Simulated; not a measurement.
# AlNH₃ (doublet): inputs that go wrong at a displaced geometry (v1), part 2 of 2

Gaussian basis; the settings change from run to run. The steps go on from the part before.

## Step 3: Input 2

in.yaml reads:

```yaml
crystal:
  periodic: [false, false, false]
  atoms:
    - {symbol: Al, position_ang: [0.005112, 0.008840, 1.118992]}
    - {symbol: N, position_ang: [0.003538, -0.021665, -2.198235]}
    - {symbol: H, position_ang: [0.094175, 2.749721, 2.377741]}
    - {symbol: H, position_ang: [-0.100043, -2.687594, 2.434060]}
    - {symbol: H, position_ang: [-0.180136, 0.002288, -4.218631]}
basis:
  gaussian: {orbitals: STO-3G, fitting: {mean_field: def2-universal-jkfit}}
magnetization: {spin_polarized: false, initial_magnetization: 1}
correlation: {method: ccsdt_q_b, electrons: outside_noble_gas, diis_vectors: 4}
accuracy: high
scf: {omitted_lower_state_checks: [cluster_reference]}
```

The run is started by

```console
> dft run in.yaml --threads 1 --pin off --events-out ev --progress --plain --max-ram 2393MiB
```

The log of the run:

```text
Functional definition: HF
  name "HF"
  cite "Fock, Z. Phys. 61, 126 (1930) doi:10.1007/BF01340294"
  parent pbe
  exchange = exact_x
  correlation = 0
these checks for a lower state are left out or cut short: cluster_reference
259 factors; integrals over basis functions are off by at most 7.7e-3 eV
mean field evaluation 1: about -7974.1001 eV, gradient 2.7e1 eV
mean field evaluation 2: about -7911.9217 eV, gradient 2.8e1 eV
mean field evaluation 4: about -7931.2730 eV, gradient 5.7e1 eV
mean field evaluation 8: about -7986.3872 eV, gradient 3.7e0 eV
mean field evaluation 16: about -7987.1931 eV, gradient 4.4e-7 eV
mean field evaluation 32: about -7986.2710 eV, gradient 5.2e0 eV
mean field evaluation 64: about -7990.6145 eV, gradient 4.8e0 eV
mean field evaluation 96: about -7985.2108 eV, gradient 4.9e0 eV
mean field evaluation 128: about -7989.3823 eV, gradient 3.4e0 eV
mean field evaluation 160: about -7990.9390 eV, gradient 1.4e-2 eV
mean field evaluation 192: about -7965.7844 eV, gradient 4.0e1 eV
mean field -7990.99288956 eV, -293.6635722020 hartree, gradient 2.3e-8 eV, S^2 0.750000; 19 other end points of the search recorded, 0 dependent functions left out
6 core orbitals not correlated: weight in the atoms' cores, before any rotation towards them, 1.000 or more for the frozen orbitals, at most 0.000 for the correlated occupied ones
reference -7990.99288956 eV, -293.6635722020 hartree; 6, 5 occupied and 5, 6 virtual orbitals, 259 factors
second order -3.77477041 eV of doubles, -0.00095464 eV of singles
cycle   1  -3.82982956 eV  change    -1.5e0 eV  update   1.7e-1
cycle   2  -4.78187276 eV  change   -9.5e-1 eV  update   1.2e-1
cycle   3  -5.40499211 eV  change   -6.2e-1 eV  update   9.4e-2
cycle   4  -5.81746709 eV  change   -4.1e-1 eV  update   7.3e-2
cycle   5  -6.09514175 eV  change   -2.8e-1 eV  update   5.9e-2
cycle   6  -6.88065345 eV  change   -7.9e-1 eV  update   4.9e-2
cycle   7  -6.78648008 eV  change    9.4e-2 eV  update   2.3e-2
cycle   8  -6.84768790 eV  change   -6.1e-2 eV  update   2.0e-2
cycle   9  -6.88055634 eV  change   -3.3e-2 eV  update   1.6e-2
cycle  10  -6.90879197 eV  change   -2.8e-2 eV  update   1.5e-2
cycle  11  -6.96689594 eV  change   -5.8e-2 eV  update   1.4e-2
cycle  12  -7.07959208 eV  change   -1.1e-1 eV  update   1.3e-2
cycle  13  -7.08913457 eV  change   -9.5e-3 eV  update   1.2e-2
cycle  14  -7.19752290 eV  change   -1.1e-1 eV  update   1.1e-2
cycle  15  -7.28883841 eV  change   -9.1e-2 eV  update   1.0e-2
cycle  16  -7.26854922 eV  change    2.0e-2 eV  update   7.8e-3
cycle  17  -7.30151625 eV  change   -3.3e-2 eV  update   8.1e-3
cycle  18  -7.32141173 eV  change   -2.0e-2 eV  update   6.9e-3
cycle  19  -7.33529251 eV  change   -1.4e-2 eV  update   6.9e-3
cycle  20  -7.34190518 eV  change   -6.6e-3 eV  update   6.8e-3
cycle  21  -7.34227223 eV  change   -3.7e-4 eV  update   6.9e-3
cycle  22  -7.35031717 eV  change   -8.0e-3 eV  update   6.9e-3
cycle  23  -7.36059632 eV  change   -1.0e-2 eV  update   6.8e-3
cycle  24  -7.36815771 eV  change   -7.6e-3 eV  update   6.7e-3
cycle  25  -7.37184960 eV  change   -3.7e-3 eV  update   6.7e-3
cycle  26  -7.37442854 eV  change   -2.6e-3 eV  update   6.7e-3
cycle  27  -7.36946862 eV  change    5.0e-3 eV  update   6.7e-3
cycle  28  -7.37847274 eV  change   -9.0e-3 eV  update   6.6e-3
cycle  29  -7.39025019 eV  change   -1.2e-2 eV  update   6.4e-3
cycle  30  -7.39320547 eV  change   -3.0e-3 eV  update   6.0e-3
cycle  31  -7.38611975 eV  change    7.1e-3 eV  update   5.5e-3
cycle  32  -7.38197014 eV  change    4.1e-3 eV  update   4.3e-3
cycle  33  -7.37885315 eV  change    3.1e-3 eV  update   3.8e-3
cycle  34  -7.37637314 eV  change    2.5e-3 eV  update   3.7e-3
cycle  35  -7.37557749 eV  change    8.0e-4 eV  update   3.6e-3
cycle  36  -7.37278090 eV  change    2.8e-3 eV  update   3.6e-3
cycle  37  -7.36974340 eV  change    3.0e-3 eV  update   3.6e-3
cycle  38  -7.36703503 eV  change    2.7e-3 eV  update   3.5e-3
cycle  39  -7.36456808 eV  change    2.5e-3 eV  update   3.4e-3
cycle  40  -7.36410305 eV  change    4.7e-4 eV  update   3.4e-3
cycle  41  -7.36355057 eV  change    5.5e-4 eV  update   3.4e-3
cycle  42  -7.36215139 eV  change    1.4e-3 eV  update   3.4e-3
cycle  43  -7.35988651 eV  change    2.3e-3 eV  update   3.4e-3
cycle  44  -7.35718261 eV  change    2.7e-3 eV  update   3.3e-3
cycle  45  -7.35700254 eV  change    1.8e-4 eV  update   3.2e-3
cycle  46  -7.35817308 eV  change   -1.2e-3 eV  update   3.2e-3
cycle  47  -7.35966868 eV  change   -1.5e-3 eV  update   3.2e-3
cycle  48  -7.35963652 eV  change    3.2e-5 eV  update   3.2e-3
cycle  49  -7.35914650 eV  change    4.9e-4 eV  update   3.2e-3
cycle  50  -7.35938695 eV  change   -2.4e-4 eV  update   3.2e-3
cycle  51  -7.35940600 eV  change   -1.9e-5 eV  update   3.2e-3
cycle  52  -7.36021436 eV  change   -8.1e-4 eV  update   3.2e-3
cycle  53  -7.35805541 eV  change    2.2e-3 eV  update   3.2e-3
cycle  54  -7.35809193 eV  change   -3.7e-5 eV  update   3.2e-3
cycle  55  -7.35817614 eV  change   -8.4e-5 eV  update   3.2e-3
cycle  56  -7.35839860 eV  change   -2.2e-4 eV  update   3.2e-3
cycle  57  -7.35834999 eV  change    4.9e-5 eV  update   3.2e-3
cycle  58  -7.35613477 eV  change    2.2e-3 eV  update   3.2e-3
cycle  59  -7.35546993 eV  change    6.6e-4 eV  update   3.1e-3
cycle  60  -7.35557259 eV  change   -1.0e-4 eV  update   3.1e-3
cycle  61  -7.35864281 eV  change   -3.1e-3 eV  update   3.1e-3
cycle  62  -7.35860720 eV  change    3.6e-5 eV  update   3.0e-3
cycle  63  -7.35713652 eV  change    1.5e-3 eV  update   2.9e-3
cycle  64  -7.35690771 eV  change    2.3e-4 eV  update   2.9e-3
cycle  65  -7.35800250 eV  change   -1.1e-3 eV  update   2.8e-3
cycle  66  -7.36011515 eV  change   -2.1e-3 eV  update   2.7e-3
cycle  67  -7.36273835 eV  change   -2.6e-3 eV  update   2.6e-3
cycle  68  -7.36268475 eV  change    5.4e-5 eV  update   2.6e-3
cycle  69  -7.36251139 eV  change    1.7e-4 eV  update   2.6e-3
cycle  70  -7.36321524 eV  change   -7.0e-4 eV  update   2.6e-3
cycle  71  -7.36658167 eV  change   -3.4e-3 eV  update   2.6e-3
cycle  72  -7.36981835 eV  change   -3.2e-3 eV  update   2.6e-3
cycle  73  -7.37047690 eV  change   -6.6e-4 eV  update   2.5e-3
cycle  74  -7.37099240 eV  change   -5.2e-4 eV  update   2.5e-3
cycle  75  -7.37119304 eV  change   -2.0e-4 eV  update   2.5e-3
cycle  76  -7.37095941 eV  change    2.3e-4 eV  update   2.5e-3
cycle  77  -7.36924400 eV  change    1.7e-3 eV  update   2.5e-3
cycle  78  -7.36721831 eV  change    2.0e-3 eV  update   2.5e-3
cycle  79  -7.36779960 eV  change   -5.8e-4 eV  update   2.3e-3
cycle  80  -7.36827866 eV  change   -4.8e-4 eV  update   2.3e-3
cycle  81  -7.36853882 eV  change   -2.6e-4 eV  update   2.3e-3
cycle  82  -7.36915351 eV  change   -6.1e-4 eV  update   2.3e-3
cycle  83  -7.36809216 eV  change    1.1e-3 eV  update   2.3e-3
cycle  84  -7.36693710 eV  change    1.2e-3 eV  update   2.3e-3
cycle  85  -7.36814860 eV  change   -1.2e-3 eV  update   2.2e-3
cycle  86  -7.36831126 eV  change   -1.6e-4 eV  update   2.2e-3
cycle  87  -7.36832883 eV  change   -1.8e-5 eV  update   2.2e-3
cycle  88  -7.36861665 eV  change   -2.9e-4 eV  update   2.2e-3
cycle  89  -7.36909502 eV  change   -4.8e-4 eV  update   2.2e-3
cycle  90  -7.36872840 eV  change    3.7e-4 eV  update   2.2e-3
cycle  91  -7.36941432 eV  change   -6.9e-4 eV  update   2.2e-3
cycle  92  -7.36879270 eV  change    6.2e-4 eV  update   2.2e-3
cycle  93  -7.36874331 eV  change    4.9e-5 eV  update   2.2e-3
cycle  94  -7.36891470 eV  change   -1.7e-4 eV  update   2.2e-3
cycle  95  -7.36936653 eV  change   -4.5e-4 eV  update   2.2e-3
cycle  96  -7.36876630 eV  change    6.0e-4 eV  update   2.2e-3
cycle  97  -7.36913270 eV  change   -3.7e-4 eV  update   2.2e-3
cycle  98  -7.36852802 eV  change    6.0e-4 eV  update   2.2e-3
cycle  99  -7.36845035 eV  change    7.8e-5 eV  update   2.2e-3
cycle 100  -7.37235727 eV  change   -3.9e-3 eV  update   2.2e-3
cycle 101  -7.37422680 eV  change   -1.9e-3 eV  update   2.2e-3
cycle 102  -7.37465574 eV  change   -4.3e-4 eV  update   2.1e-3
cycle 103  -7.37494134 eV  change   -2.9e-4 eV  update   2.1e-3
cycle 104  -7.37461144 eV  change    3.3e-4 eV  update   2.1e-3
cycle 105  -7.37410448 eV  change    5.1e-4 eV  update   2.1e-3
cycle 106  -7.37338059 eV  change    7.2e-4 eV  update   2.1e-3
cycle 107  -7.37387555 eV  change   -4.9e-4 eV  update   2.0e-3
cycle 108  -7.37481638 eV  change   -9.4e-4 eV  update   2.0e-3
cycle 109  -7.37538101 eV  change   -5.6e-4 eV  update   2.0e-3
cycle 110  -7.37487802 eV  change    5.0e-4 eV  update   2.0e-3
cycle 111  -7.37481632 eV  change    6.2e-5 eV  update   2.0e-3
cycle 112  -7.37361560 eV  change    1.2e-3 eV  update   2.0e-3
cycle 113  -7.37352931 eV  change    8.6e-5 eV  update   1.9e-3
cycle 114  -7.37386839 eV  change   -3.4e-4 eV  update   1.9e-3
cycle 115  -7.37563417 eV  change   -1.8e-3 eV  update   1.9e-3
cycle 116  -7.37561914 eV  change    1.5e-5 eV  update   1.9e-3
cycle 117  -7.37537829 eV  change    2.4e-4 eV  update   1.9e-3
cycle 118  -7.37535973 eV  change    1.9e-5 eV  update   1.9e-3
cycle 119  -7.37530931 eV  change    5.0e-5 eV  update   1.9e-3
cycle 120  -7.37570696 eV  change   -4.0e-4 eV  update   1.9e-3
cycle 121  -7.37525529 eV  change    4.5e-4 eV  update   1.9e-3
cycle 122  -7.37558233 eV  change   -3.3e-4 eV  update   1.9e-3
cycle 123  -7.37611069 eV  change   -5.3e-4 eV  update   1.9e-3
cycle 124  -7.37605175 eV  change    5.9e-5 eV  update   1.9e-3
cycle 125  -7.37601665 eV  change    3.5e-5 eV  update   1.9e-3
cycle 126  -7.37642943 eV  change   -4.1e-4 eV  update   1.9e-3
cycle 127  -7.37598856 eV  change    4.4e-4 eV  update   1.9e-3
cycle 128  -7.37572389 eV  change    2.6e-4 eV  update   1.9e-3
cycle 129  -7.37605228 eV  change   -3.3e-4 eV  update   1.9e-3
cycle 130  -7.37604504 eV  change    7.2e-6 eV  update   1.9e-3
cycle 131  -7.37598673 eV  change    5.8e-5 eV  update   1.9e-3
cycle 132  -7.37632008 eV  change   -3.3e-4 eV  update   1.9e-3
cycle 133  -7.37573871 eV  change    5.8e-4 eV  update   1.9e-3
cycle 134  -7.37581237 eV  change   -7.4e-5 eV  update   1.9e-3
cycle 135  -7.37603597 eV  change   -2.2e-4 eV  update   1.9e-3
cycle 136  -7.37648488 eV  change   -4.5e-4 eV  update   1.9e-3
cycle 137  -7.37640410 eV  change    8.1e-5 eV  update   1.9e-3
cycle 138  -7.37684867 eV  change   -4.4e-4 eV  update   1.9e-3
cycle 139  -7.37644803 eV  change    4.0e-4 eV  update   1.9e-3
cycle 140  -7.37605728 eV  change    3.9e-4 eV  update   1.9e-3
cycle 141  -7.37665404 eV  change   -6.0e-4 eV  update   1.9e-3
cycle 142  -7.37725045 eV  change   -6.0e-4 eV  update   1.9e-3
cycle 143  -7.37713329 eV  change    1.2e-4 eV  update   1.9e-3
cycle 144  -7.37739942 eV  change   -2.7e-4 eV  update   1.9e-3
cycle 145  -7.37764029 eV  change   -2.4e-4 eV  update   1.9e-3
cycle 146  -7.37751536 eV  change    1.2e-4 eV  update   1.9e-3
cycle 147  -7.37795231 eV  change   -4.4e-4 eV  update   1.9e-3
cycle 148  -7.37790443 eV  change    4.8e-5 eV  update   1.9e-3
cycle 149  -7.37786804 eV  change    3.6e-5 eV  update   1.9e-3
cycle 150  -7.37794551 eV  change   -7.7e-5 eV  update   1.9e-3
cycle 151  -7.37804567 eV  change   -1.0e-4 eV  update   1.9e-3
cycle 152  -7.37860865 eV  change   -5.6e-4 eV  update   1.9e-3
cycle 153  -7.37779267 eV  change    8.2e-4 eV  update   1.9e-3
cycle 154  -7.37728345 eV  change    5.1e-4 eV  update   1.9e-3
cycle 155  -7.37723094 eV  change    5.3e-5 eV  update   1.9e-3
cycle 156  -7.37732988 eV  change   -9.9e-5 eV  update   1.9e-3
cycle 157  -7.37713668 eV  change    1.9e-4 eV  update   1.9e-3
cycle 158  -7.37759958 eV  change   -4.6e-4 eV  update   1.9e-3
cycle 159  -7.37752230 eV  change    7.7e-5 eV  update   1.9e-3
cycle 160  -7.37753059 eV  change   -8.3e-6 eV  update   1.9e-3
cycle 161  -7.37750169 eV  change    2.9e-5 eV  update   1.9e-3
cycle 162  -7.37808823 eV  change   -5.9e-4 eV  update   1.9e-3
cycle 163  -7.37814610 eV  change   -5.8e-5 eV  update   1.9e-3
cycle 164  -7.37786926 eV  change    2.8e-4 eV  update   1.9e-3
cycle 165  -7.37648691 eV  change    1.4e-3 eV  update   1.9e-3
cycle 166  -7.37669362 eV  change   -2.1e-4 eV  update   1.9e-3
cycle 167  -7.37635260 eV  change    3.4e-4 eV  update   1.8e-3
cycle 168  -7.37795557 eV  change   -1.6e-3 eV  update   1.8e-3
cycle 169  -7.37975425 eV  change   -1.8e-3 eV  update   1.8e-3
cycle 170  -7.37968024 eV  change    7.4e-5 eV  update   1.8e-3
cycle 171  -7.37971468 eV  change   -3.4e-5 eV  update   1.8e-3
cycle 172  -7.37906254 eV  change    6.5e-4 eV  update   1.8e-3
cycle 173  -7.37883319 eV  change    2.3e-4 eV  update   1.7e-3
cycle 174  -7.37873122 eV  change    1.0e-4 eV  update   1.7e-3
cycle 175  -7.37901379 eV  change   -2.8e-4 eV  update   1.7e-3
cycle 176  -7.37826526 eV  change    7.5e-4 eV  update   1.7e-3
cycle 177  -7.37873718 eV  change   -4.7e-4 eV  update   1.7e-3
cycle 178  -7.37901797 eV  change   -2.8e-4 eV  update   1.7e-3
cycle 179  -7.37974886 eV  change   -7.3e-4 eV  update   1.7e-3
cycle 180  -7.37973696 eV  change    1.2e-5 eV  update   1.7e-3
cycle 181  -7.38002960 eV  change   -2.9e-4 eV  update   1.7e-3
cycle 182  -7.37953202 eV  change    5.0e-4 eV  update   1.7e-3
cycle 183  -7.37951307 eV  change    1.9e-5 eV  update   1.7e-3
cycle 184  -7.37975624 eV  change   -2.4e-4 eV  update   1.7e-3
cycle 185  -7.37994428 eV  change   -1.9e-4 eV  update   1.7e-3
cycle 186  -7.37974323 eV  change    2.0e-4 eV  update   1.7e-3
cycle 187  -7.37985955 eV  change   -1.2e-4 eV  update   1.7e-3
cycle 188  -7.37958018 eV  change    2.8e-4 eV  update   1.7e-3
cycle 189  -7.38004745 eV  change   -4.7e-4 eV  update   1.7e-3
cycle 190  -7.38029288 eV  change   -2.5e-4 eV  update   1.7e-3
cycle 191  -7.37959173 eV  change    7.0e-4 eV  update   1.7e-3
cycle 192  -7.37939678 eV  change    1.9e-4 eV  update   1.7e-3
cycle 193  -7.37959305 eV  change   -2.0e-4 eV  update   1.7e-3
cycle 194  -7.38058661 eV  change   -9.9e-4 eV  update   1.6e-3
cycle 195  -7.38493209 eV  change   -4.3e-3 eV  update   1.6e-3
cycle 196  -7.38717836 eV  change   -2.2e-3 eV  update   1.7e-3
cycle 197  -7.38815696 eV  change   -9.8e-4 eV  update   1.6e-3
cycle 198  -7.38824941 eV  change   -9.2e-5 eV  update   1.6e-3
cycle 199  -7.38764365 eV  change    6.1e-4 eV  update   1.5e-3
cycle 200  -7.38784177 eV  change   -2.0e-4 eV  update   1.5e-3
cycle 201  -7.38767490 eV  change    1.7e-4 eV  update   1.5e-3
cycle 202  -7.38870087 eV  change   -1.0e-3 eV  update   1.5e-3
cycle 203  -7.39505569 eV  change   -6.4e-3 eV  update   1.5e-3
cycle 204  -7.39838205 eV  change   -3.3e-3 eV  update   1.5e-3
cycle 205  -7.39981243 eV  change   -1.4e-3 eV  update   1.4e-3
cycle 206  -7.39929026 eV  change    5.2e-4 eV  update   1.4e-3
cycle 207  -7.39891605 eV  change    3.7e-4 eV  update   1.4e-3
cycle 208  -7.39970630 eV  change   -7.9e-4 eV  update   1.4e-3
cycle 209  -7.39786217 eV  change    1.8e-3 eV  update   1.4e-3
cycle 210  -7.39770812 eV  change    1.5e-4 eV  update   1.4e-3
cycle 211  -7.39658546 eV  change    1.1e-3 eV  update   1.4e-3
cycle 212  -7.39628524 eV  change    3.0e-4 eV  update   1.3e-3
cycle 213  -7.39617950 eV  change    1.1e-4 eV  update   1.3e-3
cycle 214  -7.39578668 eV  change    3.9e-4 eV  update   1.3e-3
cycle 215  -7.39627522 eV  change   -4.9e-4 eV  update   1.2e-3
cycle 216  -7.39615744 eV  change    1.2e-4 eV  update   1.2e-3
cycle 217  -7.39701728 eV  change   -8.6e-4 eV  update   1.2e-3
cycle 218  -7.39699917 eV  change    1.8e-5 eV  update   1.2e-3
cycle 219  -7.39688353 eV  change    1.2e-4 eV  update   1.2e-3
cycle 220  -7.39858696 eV  change   -1.7e-3 eV  update   1.2e-3
cycle 221  -7.40033393 eV  change   -1.7e-3 eV  update   1.2e-3
cycle 222  -7.40497526 eV  change   -4.6e-3 eV  update   1.2e-3
cycle 223  -7.40686918 eV  change   -1.9e-3 eV  update   9.8e-4
cycle 224  -7.40746804 eV  change   -6.0e-4 eV  update   9.4e-4
cycle 225  -7.40767722 eV  change   -2.1e-4 eV  update   1.0e-3
cycle 226  -7.40811681 eV  change   -4.4e-4 eV  update   9.0e-4
cycle 227  -7.40933485 eV  change   -1.2e-3 eV  update   9.2e-4
cycle 228  -7.41076213 eV  change   -1.4e-3 eV  update   9.3e-4
cycle 229  -7.41050559 eV  change    2.6e-4 eV  update   8.5e-4
cycle 230  -7.41094848 eV  change   -4.4e-4 eV  update   8.4e-4
cycle 231  -7.41092348 eV  change    2.5e-5 eV  update   8.7e-4
cycle 232  -7.41126145 eV  change   -3.4e-4 eV  update   8.6e-4
cycle 233  -7.41127525 eV  change   -1.4e-5 eV  update   8.6e-4
cycle 234  -7.41097069 eV  change    3.0e-4 eV  update   8.6e-4
cycle 235  -7.41140213 eV  change   -4.3e-4 eV  update   8.5e-4
cycle 236  -7.41182832 eV  change   -4.3e-4 eV  update   8.6e-4
cycle 237  -7.41140787 eV  change    4.2e-4 eV  update   8.6e-4
cycle 238  -7.41059014 eV  change    8.2e-4 eV  update   8.7e-4
cycle 239  -7.40985416 eV  change    7.4e-4 eV  update   8.7e-4
cycle 240  -7.40949294 eV  change    3.6e-4 eV  update   8.6e-4
cycle 241  -7.40989118 eV  change   -4.0e-4 eV  update   8.5e-4
cycle 242  -7.41020192 eV  change   -3.1e-4 eV  update   8.5e-4
cycle 243  -7.41052713 eV  change   -3.3e-4 eV  update   8.3e-4
cycle 244  -7.41068900 eV  change   -1.6e-4 eV  update   8.1e-4
cycle 245  -7.41028416 eV  change    4.0e-4 eV  update   8.0e-4
cycle 246  -7.41014298 eV  change    1.4e-4 eV  update   8.0e-4
cycle 247  -7.40993084 eV  change    2.1e-4 eV  update   8.0e-4
cycle 248  -7.41047513 eV  change   -5.4e-4 eV  update   8.0e-4
cycle 249  -7.41055672 eV  change   -8.2e-5 eV  update   7.9e-4
cycle 250  -7.40983957 eV  change    7.2e-4 eV  update   8.0e-4
cycle 251  -7.40983756 eV  change    2.0e-6 eV  update   8.0e-4
cycle 252  -7.40973814 eV  change    9.9e-5 eV  update   7.8e-4
cycle 253  -7.40968236 eV  change    5.6e-5 eV  update   7.7e-4
cycle 254  -7.40922563 eV  change    4.6e-4 eV  update   7.7e-4
cycle 255  -7.40840444 eV  change    8.2e-4 eV  update   8.0e-4
cycle 256  -7.40775292 eV  change    6.5e-4 eV  update   7.9e-4
cycle 257  -7.40750896 eV  change    2.4e-4 eV  update   7.7e-4
cycle 258  -7.40745358 eV  change    5.5e-5 eV  update   7.6e-4
cycle 259  -7.40729711 eV  change    1.6e-4 eV  update   7.5e-4
cycle 260  -7.40697258 eV  change    3.2e-4 eV  update   7.5e-4
cycle 261  -7.40680512 eV  change    1.7e-4 eV  update   7.4e-4
cycle 262  -7.40679497 eV  change    1.0e-5 eV  update   7.0e-4
cycle 263  -7.40677473 eV  change    2.0e-5 eV  update   6.8e-4
cycle 264  -7.40683142 eV  change   -5.7e-5 eV  update   6.7e-4
cycle 265  -7.40710574 eV  change   -2.7e-4 eV  update   6.7e-4
cycle 266  -7.40737453 eV  change   -2.7e-4 eV  update   6.4e-4
cycle 267  -7.40757353 eV  change   -2.0e-4 eV  update   6.3e-4
cycle 268  -7.40762514 eV  change   -5.2e-5 eV  update   6.0e-4
cycle 269  -7.40764264 eV  change   -1.7e-5 eV  update   5.9e-4
cycle 270  -7.40773424 eV  change   -9.2e-5 eV  update   5.7e-4
cycle 271  -7.40785633 eV  change   -1.2e-4 eV  update   5.6e-4
cycle 272  -7.40796674 eV  change   -1.1e-4 eV  update   5.4e-4
cycle 273  -7.40799594 eV  change   -2.9e-5 eV  update   5.3e-4
cycle 274  -7.40795758 eV  change    3.8e-5 eV  update   5.2e-4
cycle 275  -7.40797559 eV  change   -1.8e-5 eV  update   5.1e-4
cycle 276  -7.40798290 eV  change   -7.3e-6 eV  update   5.1e-4
cycle 277  -7.40794501 eV  change    3.8e-5 eV  update   5.1e-4
cycle 278  -7.40789937 eV  change    4.6e-5 eV  update   5.1e-4
cycle 279  -7.40790952 eV  change   -1.0e-5 eV  update   5.1e-4
cycle 280  -7.40799549 eV  change   -8.6e-5 eV  update   5.1e-4
cycle 281  -7.40792548 eV  change    7.0e-5 eV  update   5.0e-4
cycle 282  -7.40778041 eV  change    1.5e-4 eV  update   5.0e-4
cycle 283  -7.40753734 eV  change    2.4e-4 eV  update   5.0e-4
cycle 284  -7.40757101 eV  change   -3.4e-5 eV  update   5.0e-4
cycle 285  -7.40755582 eV  change    1.5e-5 eV  update   5.0e-4
cycle 286  -7.40754765 eV  change    8.2e-6 eV  update   5.0e-4
cycle 287  -7.40752779 eV  change    2.0e-5 eV  update   5.0e-4
cycle 288  -7.40743819 eV  change    9.0e-5 eV  update   5.0e-4
cycle 289  -7.40751577 eV  change   -7.8e-5 eV  update   5.0e-4
cycle 290  -7.40762639 eV  change   -1.1e-4 eV  update   5.0e-4
cycle 291  -7.40751267 eV  change    1.1e-4 eV  update   4.9e-4
cycle 292  -7.40738476 eV  change    1.3e-4 eV  update   5.0e-4
cycle 293  -7.40721480 eV  change    1.7e-4 eV  update   4.8e-4
cycle 294  -7.40688322 eV  change    3.3e-4 eV  update   4.7e-4
cycle 295  -7.40665661 eV  change    2.3e-4 eV  update   4.7e-4
cycle 296  -7.40671354 eV  change   -5.7e-5 eV  update   4.7e-4
cycle 297  -7.40669885 eV  change    1.5e-5 eV  update   4.7e-4
cycle 298  -7.40659064 eV  change    1.1e-4 eV  update   4.7e-4
cycle 299  -7.40659910 eV  change   -8.5e-6 eV  update   4.7e-4
Error: not converged in 300 cycles: update norm 4.659e-4, energy change 8.601e-6 eV, smallest ratio of the change in the update to the step in singles and doubles: 3.7e-2
```

Wall time 3.5 s (1 thread of Arm Neoverse V1, shared host).

Diagnosis: The run did not converge. The coordinates are scaled by the bohr-ångström factor. The shortest distance is 2.03 Å, against 1.07 Å in the geometry of step 1. To mend it, restore the coordinates in ångström.

## Step 4: Summary

The summary covers parts 1 to 2.

```csv
input,level,ended,cause,time
1,"CASSCF(3,2)/cc-pVDZ",stopped by an error,"4 states are sought, and the space of determinants holds 2 states of this symmetry and spin",0.81 s
2,CCSDT(Q)/B on ROHF/STO-3G,not converged,the coordinates are scaled by the bohr-ångström factor,3.5 s
```

1 stopped by an error, 1 not converged.
